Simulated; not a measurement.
### Question
Al (fcc (Cu type), space group No. 225) is relaxed with PBE (plane waves, PAW). What lattice parameters of the conventional cell result?

### Answer
a = 4.040 Å.

Measured, for comparison: a (Å) 4.018 [static lattice; 0 K; as given in Daniel Mejia-Rodriguez, S. B. Trickey, Physical review. B. (2018), arXiv:1807.09216] against 4.040. The calculation is for a static lattice.

Space group Fm-3m (fcc (Cu type)). Symmetry was held in the PBE relaxation.

Potentials: the later of the program's two PAW sets.
